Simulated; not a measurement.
**BH3Cl (doublet): from Hartree-Fock to the top rungs at distance B1–H4 along a hydrogen transfer = 1.510 Å, cc-pVDZ**

Aim: climb from Hartree-Fock through coupled cluster and multireference methods for BH3Cl (doublet) at one geometry and basis, and see what each rung misses.

Computed with an electronic-structure code, Gaussian basis. Level: cc-pVDZ, core rule «outside noble gas», up to 6 orbitals frozen.

To be run: UHF; CCSD(T) on ROHF; CCSD(T) on UHF; BCCD(T) on ROHF; CISD; CCSDT(Q) on ROHF; CCSDT(Q) on UHF; CASSCF and MRCISD+Q, 3 electrons in 3 orbitals; CASSCF and NEVPT2, 3 electrons in 3 orbitals; CASSCF and NEVPT2, 13 electrons in 11 orbitals.

7 further runs of the same task are left out: 1 for a known fault of the program, 6 that didn't finish.

## Step 1: The geometry

The geometry derives from fragments relaxed apart (PBE0/def2-TZVP) and kept rigid, so it is no stationary point. A hydrogen atom is moved between rigid fragments.

5 atoms, charge 0, spin multiplicity 2.

Atoms are counted from 1 here; the program's logs count them from 0.

Bond lengths: B1–H2 1.193 Å, B1–H3 1.193 Å. Angles: H2–B1–H3 120.0°.

In the tables R marks a restricted open-shell determinant and U an unrestricted one; 'valence' is the active space of 13 electrons in 11 orbitals; 'pair' is the active space of 3 electrons in 3 orbitals; energies count from the table's Hartree-Fock row.

## Step 2: UHF

Input file in.yaml:

```yaml
crystal:
  periodic: [false, false, false]
  atoms:
    - {symbol: B, position_ang: [-2.367234, 0.000000, 0.000000]}
    - {symbol: H, position_ang: [-2.963967, 1.033571, 0.000000]}
    - {symbol: H, position_ang: [-2.963967, -1.033571, 0.000000]}
    - {symbol: H, position_ang: [-0.857234, 0.000000, 0.000000]}
    - {symbol: Cl, position_ang: [0.914766, 0.000000, 0.000000]}
basis:
  gaussian: {orbitals: cc-pVDZ}
magnetization: {spin_polarized: true, initial_magnetization: 1}
hamiltonian: {xc: hf}
output: {orbitals: {seedname: orbitals}}
```

Command:

```bash
$ dft run in.yaml --threads 1 --pin off --events-out ev --progress --plain --max-ram 2393MiB
```

What it wrote:

```text
Functional definition: HF
  name "HF"
  cite "Fock, Z. Phys. 61, 126 (1930) doi:10.1007/BF01340294"
  parent pbe
  exchange = exact_x
  correlation = 0
456 factors; integrals over basis functions are off by at most 1.7e-3 eV
mean field evaluation 1: about -13218.2102 eV, gradient 1.2e1 eV
mean field evaluation 2: about -13218.2314 eV, gradient 1.2e1 eV
mean field evaluation 4: about -13219.8791 eV, gradient 2.3e0 eV
mean field evaluation 8: about -13220.0620 eV, gradient 2.1e-1 eV
mean field evaluation 16: about -13217.5817 eV, gradient 1.2e1 eV
mean field evaluation 32: about -13218.9423 eV, gradient 4.3e-1 eV
mean field evaluation 64: about -13216.9834 eV, gradient 1.5e1 eV
mean field evaluation 96: about -13218.8993 eV, gradient 5.3e-1 eV
mean field -13220.06381017 eV, -485.8283841425 hartree, gradient 8.2e-5 eV, S^2 0.791717; 0 other end points of the search recorded, 0 dependent functions left out
reference -13220.06381017 eV, -485.8283841425 hartree; 13, 12 occupied and 34, 35 virtual orbitals, 456 factors
Total energy: -13220.06381017 eV, -485.8283841425 hartree
```

Run time: 0.54 s. Hardware: 1 thread of Arm Neoverse V2, shared host.

From the report: ⟨S²⟩ of the determinant 0.792 (pure doublet: 0.75).

## Step 3: CCSD(T) on ROHF

Changes to in.yaml since step 2:

```diff
@@ -10,4 +10,4 @@
   gaussian: {orbitals: cc-pVDZ}
-magnetization: {spin_polarized: true, initial_magnetization: 1}
-hamiltonian: {xc: hf}
-output: {orbitals: {seedname: orbitals}}
+magnetization: {spin_polarized: false, initial_magnetization: 1}
+correlation: {method: ccsd_t, electrons: outside_noble_gas}
+output: {forces: true}
```

Same command.

What it wrote, shortened:

```text
Functional definition: HF
  name "HF"
  cite "Fock, Z. Phys. 61, 126 (1930) doi:10.1007/BF01340294"
  parent pbe
[...]
456 factors; integrals over basis functions are off by at most 1.7e-3 eV
[...]
mean field -13219.80655424 eV, -485.8189301618 hartree, gradient 3.0e-6 eV, S^2 0.750000; 12 other end points of the search recorded, 0 dependent functions left out
[...]
determinant -13219.80655424 eV, -485.8189301618 hartree, with singles and doubles -13227.01092542 eV, -486.0836859190 hartree
determinant -13218.79209973 eV, -485.7816496458 hartree, with singles and doubles -13225.79557554 eV, -486.0390226348 hartree
determinant -13218.77981782 eV, -485.7811982942 hartree, with singles and doubles -13225.78403691 eV, -486.0385985979 hartree
6 core orbitals not correlated: weight in the atoms' cores, before any rotation towards them, 1.000 or more for the frozen orbitals, at most 0.000 for the correlated occupied ones
reference -13219.80655424 eV, -485.8189301618 hartree; 7, 6 occupied and 34, 35 virtual orbitals, 456 factors
second order -6.03226777 eV of doubles, -0.12058082 eV of singles
cycle   1  -7.20417576 eV  change    2.0e-4 eV  update   9.0e-4
[...]
cycle   9  -7.20441569 eV  change    1.4e-6 eV  update   5.4e-7
perturbative correction -0.12688267 eV, -0.0046628521 hartree
[...]
Total energy: -13227.13785260 eV, -486.0883504069 hartree
Atom 0 at    -2.367234     0.000000     0.000000 Å, force     1.782170     0.000000    -0.000000 eV/Å
Atom 1 at    -2.963967     1.033571     0.000000 Å, force     0.210072     0.447552    -0.000000 eV/Å
Atom 2 at    -2.963967    -1.033571     0.000000 Å, force     0.210072    -0.447552     0.000000 eV/Å
Atom 3 at    -0.857234     0.000000     0.000000 Å, force    -1.497963     0.000000    -0.000000 eV/Å
Atom 4 at     0.914766     0.000000     0.000000 Å, force    -0.704351    -0.000000    -0.000000 eV/Å
Dipole moment:    -0.524077    -0.000000     0.000000 e Å
```

It took 6.5 s on 1 thread of Arm Neoverse V2, shared host.

From the report: correlation -7.3313 eV; T1 0.023; largest double amplitude 0.05.

## Step 4: CCSD(T) on UHF

Changes to in.yaml since step 3:

```diff
@@ -10,3 +10,3 @@
   gaussian: {orbitals: cc-pVDZ}
-magnetization: {spin_polarized: false, initial_magnetization: 1}
+magnetization: {spin_polarized: true, initial_magnetization: 1}
 correlation: {method: ccsd_t, electrons: outside_noble_gas}
```

Same command.

What it wrote, shortened:

```text
Functional definition: HF
  name "HF"
  cite "Fock, Z. Phys. 61, 126 (1930) doi:10.1007/BF01340294"
  parent pbe
[...]
456 factors; integrals over basis functions are off by at most 1.7e-3 eV
[...]
mean field -13220.06381017 eV, -485.8283841425 hartree, gradient 2.9e-6 eV, S^2 0.791716; 16 other end points of the search recorded, 0 dependent functions left out
determinant -13220.06381017 eV, -485.8283841425 hartree, with singles and doubles -13227.01659551 eV, -486.0838942912 hartree
determinant -13218.90383274 eV, -485.7857557582 hartree, with singles and doubles -13225.79830169 eV, -486.0391228190 hartree
determinant -13218.89148507 eV, -485.7853019897 hartree, with singles and doubles -13225.78675895 eV, -486.0386986310 hartree
determinant -13215.69765697 eV, -485.6679309721 hartree, with singles and doubles -13222.26577256 eV, -485.9093047679 hartree
[...]
reference -13220.06381017 eV, -485.8283841425 hartree; 7, 6 occupied and 34, 35 virtual orbitals, 456 factors
second order -5.85614389 eV of doubles, -0.00000000 eV of singles
cycle   1  -6.95276810 eV  change    1.7e-5 eV  update   7.7e-4
[...]
cycle   9  -6.95302668 eV  change    1.3e-6 eV  update   5.8e-7
perturbative correction -0.12027236 eV, -0.0044199276 hartree
[...]
Total energy: -13227.13710920 eV, -486.0883230877 hartree
Atom 0 at    -2.367234     0.000000     0.000000 Å, force     1.785922    -0.000000    -0.000000 eV/Å
Atom 1 at    -2.963967     1.033571     0.000000 Å, force     0.210358     0.446846     0.000000 eV/Å
Atom 2 at    -2.963967    -1.033571     0.000000 Å, force     0.210358    -0.446846     0.000000 eV/Å
Atom 3 at    -0.857234     0.000000     0.000000 Å, force    -1.505790    -0.000000    -0.000000 eV/Å
Atom 4 at     0.914766     0.000000     0.000000 Å, force    -0.700848     0.000000     0.000000 eV/Å
Dipole moment:    -0.523791     0.000000     0.000000 e Å
```

Run time: 7 s. Hardware: 1 thread of Arm Neoverse V2, shared host.

From the report: ⟨S²⟩ of the determinant 0.792 (pure doublet: 0.75); correlation -7.0733 eV; T1 0.014; largest double amplitude 0.05.

## Step 5: BCCD(T) on ROHF

Changes to in.yaml since step 4:

```diff
@@ -10,4 +10,3 @@
   gaussian: {orbitals: cc-pVDZ}
-magnetization: {spin_polarized: true, initial_magnetization: 1}
-correlation: {method: ccsd_t, electrons: outside_noble_gas}
-output: {forces: true}
+magnetization: {spin_polarized: false, initial_magnetization: 1}
+correlation: {method: bccd_t, electrons: outside_noble_gas}
```

The command is unchanged.

What it wrote, shortened:

```text
Functional definition: HF
  name "HF"
  cite "Fock, Z. Phys. 61, 126 (1930) doi:10.1007/BF01340294"
  parent pbe
[...]
456 factors; integrals over basis functions are off by at most 1.7e-3 eV
[...]
mean field -13219.80655424 eV, -485.8189301618 hartree, gradient 3.0e-6 eV, S^2 0.750000; 12 other end points of the search recorded, 0 dependent functions left out
[...]
determinant -13219.80655424 eV, -485.8189301618 hartree, with singles and doubles -13227.01092542 eV, -486.0836859190 hartree
determinant -13218.79209973 eV, -485.7816496458 hartree, with singles and doubles -13225.79557554 eV, -486.0390226348 hartree
determinant -13218.77981782 eV, -485.7811982942 hartree, with singles and doubles -13225.78403691 eV, -486.0385985979 hartree
6 core orbitals not correlated: weight in the atoms' cores, before any rotation towards them, 1.000 or more for the frozen orbitals, at most 0.000 for the correlated occupied ones
reference -13219.80655424 eV, -485.8189301618 hartree; 7, 6 occupied and 34, 35 virtual orbitals, 456 factors
second order -6.03226777 eV of doubles, -0.12058082 eV of singles
cycle   1  -7.20799708 eV  change   -3.6e-3 eV  update   6.5e-3
[...]
cycle   9  -7.20320124 eV  change   -9.8e-7 eV  update   5.4e-6
perturbative correction -0.12759476 eV, -0.0046890208 hartree
Total energy: -13227.13735024 eV, -486.0883319456 hartree
```

Wall time 3.9 s (1 thread of Arm Neoverse V2, shared host).

From the report: correlation -7.3308 eV; largest double amplitude 0.05.

## Step 6: CISD

Changes to in.yaml since step 5:

```diff
@@ -11,2 +11,2 @@
 magnetization: {spin_polarized: false, initial_magnetization: 1}
-correlation: {method: bccd_t, electrons: outside_noble_gas}
+correlation: {active_space: {ras: {orbitals: [6, 1, 34], electrons: 13, max_holes: 2, max_particles: 2}, fixed_orbitals: true}}
```

The command is unchanged.

What it wrote:

```text
Functional definition: HF
  name "HF"
  cite "Fock, Z. Phys. 61, 126 (1930) doi:10.1007/BF01340294"
  parent pbe
  exchange = exact_x
  correlation = 0
456 factors; integrals over basis functions are off by at most 1.7e-3 eV
mean field evaluation 1: about -13218.0819 eV, gradient 1.5e1 eV
mean field evaluation 2: about -13218.1020 eV, gradient 1.5e1 eV
mean field evaluation 4: about -13219.6810 eV, gradient 1.9e0 eV
mean field evaluation 8: about -13219.7772 eV, gradient 8.0e-1 eV
mean field evaluation 16: about -13219.8066 eV, gradient 3.0e-6 eV
mean field evaluation 32: about -13218.7798 eV, gradient 3.6e-7 eV
mean field evaluation 64: about -13219.1969 eV, gradient 3.9e0 eV
mean field evaluation 96: about -13218.7921 eV, gradient 1.9e-5 eV
mean field -13219.80655424 eV, -485.8189301618 hartree, gradient 3.0e-6 eV, S^2 0.750000; 12 other end points of the search recorded, 0 dependent functions left out
reference -13219.80655424 eV, -485.8189301618 hartree; 13, 12 occupied and 34, 35 virtual orbitals, 456 factors
state -13226.41687789 eV, -486.0618550753 hartree
Total energy: -13226.41687789 eV, -486.0618550753 hartree
```

Wall time 3.3 s (1 thread of Arm Neoverse V2, shared host).

From the report: 29,323 determinants.

## Step 7: CCSDT(Q) on ROHF

Changes to in.yaml since step 6:

```diff
@@ -11,2 +11,2 @@
 magnetization: {spin_polarized: false, initial_magnetization: 1}
-correlation: {active_space: {ras: {orbitals: [6, 1, 34], electrons: 13, max_holes: 2, max_particles: 2}, fixed_orbitals: true}}
+correlation: {method: ccsdt_q, electrons: outside_noble_gas}
```

Launched as before.

What it wrote, shortened:

```text
Functional definition: HF
  name "HF"
  cite "Fock, Z. Phys. 61, 126 (1930) doi:10.1007/BF01340294"
  parent pbe
[...]
871 factors; integrals over basis functions are off by at most 2.4e-7 eV
[...]
mean field -13219.80657297 eV, -485.8189308500 hartree, gradient 2.2e-6 eV, S^2 0.750000; 12 other end points of the search recorded, 0 dependent functions left out
[...]
determinant -13219.80657297 eV, -485.8189308500 hartree, with singles and doubles -13227.01095827 eV, -486.0836871263 hartree
determinant -13218.79211513 eV, -485.7816502119 hartree, with singles and doubles -13225.79559967 eV, -486.0390235215 hartree
determinant -13218.77983239 eV, -485.7811988297 hartree, with singles and doubles -13225.78406013 eV, -486.0385994514 hartree
6 core orbitals not correlated: weight in the atoms' cores, before any rotation towards them, 1.000 or more for the frozen orbitals, at most 0.000 for the correlated occupied ones
reference -13219.80657297 eV, -485.8189308500 hartree; 7, 6 occupied and 34, 35 virtual orbitals, 871 factors
second order -6.03230516 eV of doubles, -0.12058058 eV of singles
cycle   1  -6.92613462 eV  change   -7.7e-1 eV  update   6.9e-2
[...]
cycle  17  -7.35362412 eV  change   -6.2e-7 eV  update   1.2e-6
perturbative correction -0.00933903 eV, -0.0003432029 hartree
Total energy: -13227.16953612 eV, -486.0895147548 hartree
```

Wall time 47 s (1 thread of Arm Neoverse V2, shared host); peak memory 0.69 GiB.

From the report: correlation -7.3630 eV; T1 0.023; largest double amplitude 0.06.

(Continued in part 2 of 2.)
